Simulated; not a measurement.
**Si₂H₆ (singlet): correlated methods under varied settings at distance Si1–H5 along a hydrogen transfer = 1.538 Å**

Aim: run Si₂H₆ (singlet) at one geometry under a spread of methods and options, and see what each costs and gives.

Program: an electronic-structure code, Gaussian basis. Level of theory: the settings change from run to run. These are calculated values, not measurements.

5 further runs of the same task are left out: 4 that didn't finish, 1 set aside as unsound or not needed.

## 1. The geometry

The geometry derives from fragments relaxed apart (PBE0/def2-TZVP) and kept rigid, so it is no stationary point. A hydrogen atom is moved between rigid fragments.

8 atoms, charge 0, spin multiplicity 1.

Atoms are counted from 1 here; the program's logs count them from 0.

Bond lengths: Si1–H2 1.485 Å, Si1–H3 1.485 Å, Si1–H4 1.485 Å, Si1–H5 1.538 Å, Si6–H7 1.526 Å, Si6–H8 1.526 Å. Angles: H2–Si1–H3 109.5°, H2–Si1–H4 109.5°, H2–Si1–H5 109.5°, H3–Si1–H4 109.5°, H3–Si1–H5 109.5°, H4–Si1–H5 109.5°, H7–Si6–H8 91.2°.

## 2. NEVPT2(4,3)/STO-3G

File in.yaml:

```yaml
crystal:
  periodic: [false, false, false]
  atoms:
    - {symbol: Si, position_ang: [-1.616756, 0.028327, 0.000000]}
    - {symbol: H, position_ang: [-2.111628, 1.428035, 0.000001]}
    - {symbol: H, position_ang: [-2.111627, -0.671527, 1.212183]}
    - {symbol: H, position_ang: [-2.111628, -0.671527, -1.212182]}
    - {symbol: H, position_ang: [-0.078756, 0.028327, 0.000000]}
    - {symbol: Si, position_ang: [1.682244, 0.028327, 0.000000]}
    - {symbol: H, position_ang: [2.294425, -0.845957, 1.090012]}
    - {symbol: H, position_ang: [2.294424, -0.845957, -1.090013]}
basis:
  gaussian: {orbitals: STO-3G}
correlation: {method: sc_nevpt2, electrons: valence, active_space: {window: {electrons: 4, orbitals: 3}}}
accuracy: high
```

The run is started by

```
$ dft run in.yaml --threads 1 --pin off --events-out ev --progress --plain --max-ram 2393MiB
```

Standard output:

```text
Functional definition: HF
  name "HF"
  cite "Fock, Z. Phys. 61, 126 (1930) doi:10.1007/BF01340294"
  parent pbe
  exchange = exact_x
  correlation = 0
417 factors; integrals over basis functions are off by at most 2.8e-9 eV
mean field evaluation 1: about -15633.5077 eV, gradient 1.1e1 eV
mean field evaluation 2: about -15633.5225 eV, gradient 1.0e1 eV
mean field evaluation 4: about -15634.1367 eV, gradient 5.6e-1 eV
mean field evaluation 8: about -15634.1387 eV, gradient 1.1e-6 eV
mean field -15634.13867105 eV, -574.5439989612 hartree, gradient 8.2e-8 eV, S^2 0.000000; 0 other end points of the search recorded, 0 dependent functions left out; unrestricted orbitals would lower it
reference -15634.13867105 eV, -574.5439989612 hartree; 17, 17 occupied and 7, 7 virtual orbitals, 417 factors
state -15634.66880021 eV, -574.5634808485 hartree
state -15634.66880021 eV, -574.5634808485 hartree; corrected -15636.57265390 eV, -574.6334461814 hartree
state -15634.59000088 eV, -574.5605850266 hartree
state -15634.59000088 eV, -574.5605850266 hartree; corrected -15636.59539250 eV, -574.6342818092 hartree
state -15634.59000088 eV, -574.5605850266 hartree; corrected -15636.59539250 eV, -574.6342818092 hartree
state -15634.54404781 eV, -574.5588962823 hartree
state -15634.54404781 eV, -574.5588962823 hartree; corrected -15636.51612547 eV, -574.6313687999 hartree
state -15634.59000088 eV, -574.5605850266 hartree; corrected -15636.59539250 eV, -574.6342818092 hartree
state -15634.51125266 eV, -574.5576910829 hartree
state -15634.51125266 eV, -574.5576910829 hartree; corrected -15636.61516319 eV, -574.6350083687 hartree
state -15634.51125266 eV, -574.5576910829 hartree; corrected -15636.61516319 eV, -574.6350083687 hartree
the orbitals are reached from a further start. From the first start the search ends at -15634.58999449 eV, -574.5605847919 hartree
WARN: the results are in doubt because another end's mean lies 0.158 eV lower, and its corrected mean 0.043 eV higher
Total energy: -15636.61516319 eV, -574.6350083687 hartree
In doubt: another end's mean lies 0.158 eV lower, and its corrected mean 0.043 eV higher
```

It took 2.4 s on 1 thread of AMD EPYC 7R43, shared host.

From the report: 9 determinants; active occupations 2.00, 1.94, 0.06. The program marks this result as in doubt; its last lines say why.

## 3. HF/cc-pVDZ

Edit in.yaml of step 2 so:

```diff
@@ -12,4 +12,5 @@
 basis:
-  gaussian: {orbitals: STO-3G}
-correlation: {method: sc_nevpt2, electrons: valence, active_space: {window: {electrons: 4, orbitals: 3}}}
-accuracy: high
+  gaussian: {orbitals: cc-pVDZ}
+magnetization: {spin_polarized: false}
+hamiltonian: {xc: hf}
+output: {orbitals: {seedname: orbitals}}
```

Launched as before.

Standard output:

```text
Functional definition: HF
  name "HF"
  cite "Fock, Z. Phys. 61, 126 (1930) doi:10.1007/BF01340294"
  parent pbe
  exchange = exact_x
  correlation = 0
623 factors; integrals over basis functions are off by at most 1.4e-3 eV
mean field evaluation 1: about -15814.9995 eV, gradient 1.3e1 eV
mean field evaluation 2: about -15815.0020 eV, gradient 1.3e1 eV
mean field evaluation 4: about -15816.1086 eV, gradient 1.1e0 eV
mean field evaluation 8: about -15816.1177 eV, gradient 2.3e-3 eV
mean field -15816.11770957 eV, -581.2316052770 hartree, gradient 6.3e-6 eV, S^2 0.000000; 0 other end points of the search recorded, 0 dependent functions left out
reference -15816.11770957 eV, -581.2316052770 hartree; 17, 17 occupied and 49, 49 virtual orbitals, 623 factors
Total energy: -15816.11770957 eV, -581.2316052770 hartree
```

Wall time 0.88 s (1 thread of AMD EPYC 7R43, shared host).

## 4. CCSD on RHF/def2-mTZVP

Edit in.yaml of step 3 so:

```diff
@@ -12,5 +12,4 @@
 basis:
-  gaussian: {orbitals: cc-pVDZ}
+  gaussian: {orbitals: def2-mTZVP}
 magnetization: {spin_polarized: false}
-hamiltonian: {xc: hf}
-output: {orbitals: {seedname: orbitals}}
+correlation: {method: ccsd, electrons: valence}
```

Same command.

Standard output:

```text
Functional definition: HF
  name "HF"
  cite "Fock, Z. Phys. 61, 126 (1930) doi:10.1007/BF01340294"
  parent pbe
  exchange = exact_x
  correlation = 0
584 factors; integrals over basis functions are off by at most 7.1e-4 eV
mean field evaluation 1: about -15814.8760 eV, gradient 1.3e1 eV
mean field evaluation 2: about -15814.8759 eV, gradient 1.3e1 eV
mean field evaluation 4: about -15816.0569 eV, gradient 1.1e0 eV
mean field evaluation 8: about -15816.0667 eV, gradient 2.8e-3 eV
mean field evaluation 16: about -15816.0670 eV, gradient 6.2e-2 eV
mean field -15816.06665207 eV, -581.2297289487 hartree, gradient 2.6e-6 eV, S^2 0.000000; 1 other end points of the search recorded, 0 dependent functions left out; unrestricted orbitals would lower it
10 core orbitals not correlated: weight in the atoms' cores, before any rotation towards them, 1.000 or more for the frozen orbitals, at most 0.000 for the correlated occupied ones
reference -15816.06665207 eV, -581.2297289487 hartree; 7, 7 occupied and 45, 45 virtual orbitals, 584 factors
second order -4.37068391 eV of doubles, -0.00000000 eV of singles
cycle   1  -5.20542932 eV  change   -8.3e-1 eV  update   8.3e-2
cycle   2  -5.61412741 eV  change   -4.1e-1 eV  update   3.5e-2
cycle   3  -5.63679114 eV  change   -2.3e-2 eV  update   1.1e-2
cycle   4  -5.63477378 eV  change    2.0e-3 eV  update   5.3e-3
cycle   5  -5.63479064 eV  change   -1.7e-5 eV  update   2.7e-3
cycle   6  -5.63480877 eV  change   -1.8e-5 eV  update   1.4e-3
cycle   7  -5.63479415 eV  change    1.5e-5 eV  update   7.4e-4
cycle   8  -5.63499739 eV  change   -2.0e-4 eV  update   2.9e-4
cycle   9  -5.63495318 eV  change    4.4e-5 eV  update   9.9e-5
cycle  10  -5.63492254 eV  change    3.1e-5 eV  update   3.5e-5
cycle  11  -5.63492476 eV  change   -2.2e-6 eV  update   1.3e-5
Total energy: -15821.70157683 eV, -581.4368086140 hartree
```

Run time: 1.3 s. Hardware: 1 thread of AMD EPYC 7R43, shared host.

From the report: correlation -5.6349 eV; T1 0.018; largest double amplitude 0.08.

## 5. CCSD(T) on RHF/cc-pVDZ

Edit in.yaml of step 4 so:

```diff
@@ -12,4 +12,4 @@
 basis:
-  gaussian: {orbitals: def2-mTZVP}
+  gaussian: {orbitals: cc-pVDZ}
 magnetization: {spin_polarized: false}
-correlation: {method: ccsd, electrons: valence}
+correlation: {method: ccsd_t, electrons: valence}
```

Same command.

Standard output:

```text
Functional definition: HF
  name "HF"
  cite "Fock, Z. Phys. 61, 126 (1930) doi:10.1007/BF01340294"
  parent pbe
  exchange = exact_x
  correlation = 0
623 factors; integrals over basis functions are off by at most 1.4e-3 eV
mean field evaluation 1: about -15814.9995 eV, gradient 1.3e1 eV
mean field evaluation 2: about -15815.0020 eV, gradient 1.3e1 eV
mean field evaluation 4: about -15816.1086 eV, gradient 1.1e0 eV
mean field evaluation 8: about -15816.1177 eV, gradient 2.3e-3 eV
mean field evaluation 16: about -15816.1177 eV, gradient 2.2e-6 eV
mean field -15816.11770957 eV, -581.2316052770 hartree, gradient 2.2e-6 eV, S^2 0.000000; 0 other end points of the search recorded, 0 dependent functions left out; unrestricted orbitals would lower it
10 core orbitals not correlated: weight in the atoms' cores, before any rotation towards them, 1.000 or more for the frozen orbitals, at most 0.000 for the correlated occupied ones
reference -15816.11770957 eV, -581.2316052770 hartree; 7, 7 occupied and 49, 49 virtual orbitals, 623 factors
second order -5.89539318 eV of doubles, -0.00000000 eV of singles
cycle   1  -6.99364291 eV  change    -1.1e0 eV  update   8.3e-2
cycle   2  -7.40400352 eV  change   -4.1e-1 eV  update   3.1e-2
cycle   3  -7.42522165 eV  change   -2.1e-2 eV  update   1.1e-2
cycle   4  -7.42167465 eV  change    3.5e-3 eV  update   5.2e-3
cycle   5  -7.42133870 eV  change    3.4e-4 eV  update   2.7e-3
cycle   6  -7.42143621 eV  change   -9.8e-5 eV  update   1.5e-3
cycle   7  -7.42158322 eV  change   -1.5e-4 eV  update   7.8e-4
cycle   8  -7.42175516 eV  change   -1.7e-4 eV  update   2.9e-4
cycle   9  -7.42167346 eV  change    8.2e-5 eV  update   9.8e-5
cycle  10  -7.42164841 eV  change    2.5e-5 eV  update   3.4e-5
cycle  11  -7.42165374 eV  change   -5.3e-6 eV  update   1.2e-5
perturbative correction -0.17736350 eV, -0.0065179885 hartree
Total energy: -15823.71672681 eV, -581.5108640100 hartree
```

Wall time 2.3 s (1 thread of AMD EPYC 7R43, shared host).

From the report: correlation -7.5990 eV; T1 0.016; largest double amplitude 0.08.

## 6. CISD/6-31G

Edit in.yaml of step 5 so:

```diff
@@ -12,4 +12,3 @@
 basis:
-  gaussian: {orbitals: cc-pVDZ}
-magnetization: {spin_polarized: false}
-correlation: {method: ccsd_t, electrons: valence}
+  gaussian: {orbitals: 6-31G}
+correlation: {active_space: {ras: {orbitals: [17, 0, 21], electrons: 34, max_holes: 2, max_particles: 2}, fixed_orbitals: true}}
```

Launched as before.

Standard output:

```text
Functional definition: HF
  name "HF"
  cite "Fock, Z. Phys. 61, 126 (1930) doi:10.1007/BF01340294"
  parent pbe
  exchange = exact_x
  correlation = 0
472 factors; integrals over basis functions are off by at most 1.8e-4 eV
mean field evaluation 1: about -15812.2227 eV, gradient 1.1e1 eV
mean field evaluation 2: about -15812.2270 eV, gradient 1.1e1 eV
mean field evaluation 4: about -15812.9984 eV, gradient 7.3e-1 eV
mean field evaluation 8: about -15813.0034 eV, gradient 2.9e-6 eV
mean field -15813.00343136 eV, -581.1171576636 hartree, gradient 1.2e-6 eV, S^2 0.000000; 0 other end points of the search recorded, 0 dependent functions left out
reference -15813.00343136 eV, -581.1171576636 hartree; 17, 17 occupied and 21, 21 virtual orbitals, 472 factors
state -15817.03862879 eV, -581.2654484341 hartree
Total energy: -15817.03862879 eV, -581.2654484341 hartree
```

Run time: 14 s. Hardware: 1 thread of AMD EPYC 7R43, shared host.

From the report: 96,964 determinants.

## 7. CCSD(T) on UHF/def2-SVP

Edit in.yaml of step 6 so:

```diff
@@ -12,3 +12,4 @@
 basis:
-  gaussian: {orbitals: 6-31G}
-correlation: {active_space: {ras: {orbitals: [17, 0, 21], electrons: 34, max_holes: 2, max_particles: 2}, fixed_orbitals: true}}
+  gaussian: {orbitals: def2-SVP, fitting: {mean_field: def2-universal-jkfit}, point_charges: [{charge: 0.50, position_ang: [4.855, -0.911, -0.246]}]}
+magnetization: {spin_polarized: true, initial_magnetization: 0}
+correlation: {method: ccsd_t, electrons: valence}
```

Launched as before.

Standard output:

```text
Functional definition: HF
  name "HF"
  cite "Fock, Z. Phys. 61, 126 (1930) doi:10.1007/BF01340294"
  parent pbe
  exchange = exact_x
  correlation = 0
364 factors; integrals over basis functions are off by at most 3.8e-1 eV
mean field evaluation 1: about -15810.0842 eV, gradient 1.0e1 eV
mean field evaluation 2: about -15811.1980 eV, gradient 2.8e0 eV
mean field evaluation 4: about -15811.3122 eV, gradient 1.6e-1 eV
mean field evaluation 8: about -15811.3276 eV, gradient 3.9e-1 eV
mean field evaluation 16: about -15811.3128 eV, gradient 4.1e-2 eV
mean field evaluation 32: about -15810.1329 eV, gradient 1.7e0 eV
mean field evaluation 64: about -15809.8187 eV, gradient 2.5e-3 eV
mean field -15811.33030563 eV, -581.0556714272 hartree, gradient 2.2e-6 eV, S^2 0.199053; 5 other end points of the search recorded, 0 dependent functions left out
determinant -15811.33030563 eV, -581.0556714272 hartree, with singles and doubles -15818.58897906 eV, -581.3224227559 hartree
determinant -15809.81867253 eV, -581.0001199355 hartree, with singles and doubles -15816.89580619 eV, -581.2601998006 hartree
determinant -15811.31288586 eV, -581.0550312625 hartree, with singles and doubles -15818.61235774 eV, -581.3232819063 hartree
determinant -15811.33030563 eV, -581.0556714272 hartree, with singles and doubles -15818.60446340 eV, -581.3229917947 hartree
determinant -15811.31288586 eV, -581.0550312625 hartree, with singles and doubles -15818.61263587 eV, -581.3232921275 hartree
10 core orbitals not correlated: weight in the atoms' cores, before any rotation towards them, 1.000 or more for the frozen orbitals, at most 0.000 for the correlated occupied ones
reference -15811.31288586 eV, -581.0550312625 hartree; 7, 7 occupied and 49, 49 virtual orbitals, 364 factors
second order -5.79958077 eV of doubles, -0.00000000 eV of singles
cycle   1  -7.29974634 eV  change    3.7e-6 eV  update   2.0e-6
perturbative correction -0.17318689 eV, -0.0063645007 hartree
Total energy: -15818.78581909 eV, -581.3296564933 hartree
```

Wall time 12 s (1 thread of AMD EPYC 7R43, shared host).

From the report: ⟨S²⟩ of the determinant 0.000 (pure singlet: 0.00); correlation -7.4729 eV; T1 0.016; largest double amplitude 0.09.

## 8. CISD/cc-pVDZ

Edit in.yaml of step 7 so:

```diff
@@ -12,4 +12,4 @@
 basis:
-  gaussian: {orbitals: def2-SVP, fitting: {mean_field: def2-universal-jkfit}, point_charges: [{charge: 0.50, position_ang: [4.855, -0.911, -0.246]}]}
-magnetization: {spin_polarized: true, initial_magnetization: 0}
-correlation: {method: ccsd_t, electrons: valence}
+  gaussian: {orbitals: cc-pVDZ}
+correlation: {active_space: {ras: {orbitals: [7, 0, 49], electrons: 14, max_holes: 2, max_particles: 2}, fixed_orbitals: true}}
+accuracy: high
```

The command is unchanged.

Standard output:

```text
Functional definition: HF
  name "HF"
  cite "Fock, Z. Phys. 61, 126 (1930) doi:10.1007/BF01340294"
  parent pbe
  exchange = exact_x
  correlation = 0
1528 factors; integrals over basis functions are off by at most 3.8e-9 eV
mean field evaluation 1: about -15814.9866 eV, gradient 1.3e1 eV
mean field evaluation 2: about -15814.9984 eV, gradient 1.3e1 eV
mean field evaluation 4: about -15816.1089 eV, gradient 1.1e0 eV
mean field evaluation 8: about -15816.1178 eV, gradient 2.6e-3 eV
mean field -15816.11776958 eV, -581.2316074822 hartree, gradient 1.1e-8 eV, S^2 0.000000; 0 other end points of the search recorded, 0 dependent functions left out
reference -15816.11776958 eV, -581.2316074822 hartree; 17, 17 occupied and 49, 49 virtual orbitals, 1528 factors
state -15822.75081013 eV, -581.4753672265 hartree
Total energy: -15822.75081013 eV, -581.4753672265 hartree
```

It took 6.5 s on 1 thread of AMD EPYC 7R43, shared host.

From the report: 84,724 determinants.

## 9. CCSDT(Q)/B on RHF/STO-3G

Edit in.yaml of step 8 so:

```diff
@@ -12,4 +12,6 @@
 basis:
-  gaussian: {orbitals: cc-pVDZ}
-correlation: {active_space: {ras: {orbitals: [7, 0, 49], electrons: 14, max_holes: 2, max_particles: 2}, fixed_orbitals: true}}
-accuracy: high
+  gaussian: {orbitals: STO-3G}
+magnetization: {spin_polarized: false}
+correlation: {method: ccsdt_q_b, electrons: outside_noble_gas}
+scf: {lower_state_search: off}
+output: {forces: true}
```

Same command.

Standard output:

```text
Functional definition: HF
  name "HF"
  cite "Fock, Z. Phys. 61, 126 (1930) doi:10.1007/BF01340294"
  parent pbe
  exchange = exact_x
  correlation = 0
these checks for a lower state are left out or cut short: starts, cluster_reference, orbital_swaps, neighbouring_geometries, increment
404 factors; integrals over basis functions are off by at most 3.1e-8 eV
mean field evaluation 1: about -15633.5119 eV, gradient 1.0e1 eV
mean field evaluation 2: about -15633.5219 eV, gradient 1.0e1 eV
mean field evaluation 4: about -15634.1364 eV, gradient 5.6e-1 eV
mean field evaluation 8: about -15634.1387 eV, gradient 7.6e-7 eV
mean field -15634.13867104 eV, -574.5439989610 hartree, gradient 4.6e-7 eV, S^2 0.000000; 0 other end points of the search recorded, 0 dependent functions left out; unrestricted orbitals would lower it
10 core orbitals not correlated: weight in the atoms' cores, before any rotation towards them, 1.000 or more for the frozen orbitals, at most 0.000 for the correlated occupied ones
reference -15634.13867104 eV, -574.5439989610 hartree; 7, 7 occupied and 7, 7 virtual orbitals, 404 factors
second order -2.34133219 eV of doubles, -0.00000000 eV of singles
cycle   1  -3.06734424 eV  change   -7.3e-1 eV  update   7.9e-2
cycle   2  -3.52901376 eV  change   -4.6e-1 eV  update   3.6e-2
cycle   3  -3.55106354 eV  change   -2.2e-2 eV  update   1.1e-2
cycle   4  -3.55829816 eV  change   -7.2e-3 eV  update   5.3e-3
cycle   5  -3.55778634 eV  change    5.1e-4 eV  update   2.0e-3
cycle   6  -3.55672040 eV  change    1.1e-3 eV  update   8.1e-4
cycle   7  -3.55680686 eV  change   -8.6e-5 eV  update   3.0e-4
cycle   8  -3.55703721 eV  change   -2.3e-4 eV  update   1.3e-4
cycle   9  -3.55701544 eV  change    2.2e-5 eV  update   5.8e-5
cycle  10  -3.55697613 eV  change    3.9e-5 eV  update   2.3e-5
cycle  11  -3.55697036 eV  change    5.8e-6 eV  update   9.4e-6
cycle  12  -3.55696871 eV  change    1.7e-6 eV  update   4.1e-6
cycle  13  -3.55697287 eV  change   -4.2e-6 eV  update   1.6e-6
cycle  14  -3.55697334 eV  change   -4.7e-7 eV  update   6.2e-7
perturbative correction -0.00174653 eV, -0.0000641838 hartree
the calculation of the forces begins
Total energy: -15637.69739091 eV, -574.6747795041 hartree
Atom 0 at    -1.616756     0.028327     0.000000 Å, force    -0.867441    -0.327215     0.000000 eV/Å
Atom 1 at    -2.111628     1.428035     0.000001 Å, force     0.361401    -0.798520     0.000000 eV/Å
Atom 2 at    -2.111627    -0.671527     1.212183 Å, force     0.262857     0.397854    -0.694808 eV/Å
Atom 3 at    -2.111628    -0.671527    -1.212182 Å, force     0.262857     0.397854     0.694808 eV/Å
Atom 4 at    -0.078756     0.028327     0.000000 Å, force    -1.678311    -0.182250     0.000000 eV/Å
Atom 5 at     1.682244     0.028327     0.000000 Å, force     3.278929     0.277971    -0.000000 eV/Å
Atom 6 at     2.294425    -0.845957     1.090012 Å, force    -0.810147     0.117153    -0.481686 eV/Å
Atom 7 at     2.294424    -0.845957    -1.090013 Å, force    -0.810147     0.117153     0.481686 eV/Å
Dipole moment:    -0.202044     0.016130    -0.000000 e Å
Checks for a lower state left out: starts, cluster_reference, orbital_swaps, neighbouring_geometries, increment
```

Run time: 18 s. Hardware: 1 thread of AMD EPYC 7R43, shared host; peak memory 0.31 GiB.

From the report: correlation -3.5587 eV; T1 0.009; largest double amplitude 0.15.

## 10. All runs side by side

 † marks a result that the program doubts.

```csv
level,correlated,functions,energy (eV),time
"NEVPT2(4,3)/STO-3G †",valence,24,-15636.6152,2.4 s
HF/cc-pVDZ,,66,-15816.1177,0.88 s
CCSD on RHF/def2-mTZVP,valence,62,-15821.7016,1.3 s
CCSD(T) on RHF/cc-pVDZ,valence,66,-15823.7167,2.3 s
CISD/6-31G,all,38,-15817.0386,14 s
CCSD(T) on UHF/def2-SVP (beside a point charge),valence,66,-15818.7858,12 s
CISD/cc-pVDZ,outside noble gas,66,-15822.7508,6.5 s
CCSDT(Q)/B on RHF/STO-3G,outside noble gas,24,-15637.6974,18 s
```

## 11. Results

| quantity | value |
| --- | --- |
| runs | 8 |
| quickest | HF/cc-pVDZ, 0.88 s |
| slowest | CCSDT(Q)/B on RHF/STO-3G, 18 s |

What this shows: Total energies in different bases, with other cores or another treatment of relativity can't be set against each other. CCSDT(Q)/B on RHF/STO-3G took 20 times as long as HF/cc-pVDZ; the jobs differ in more than the method.
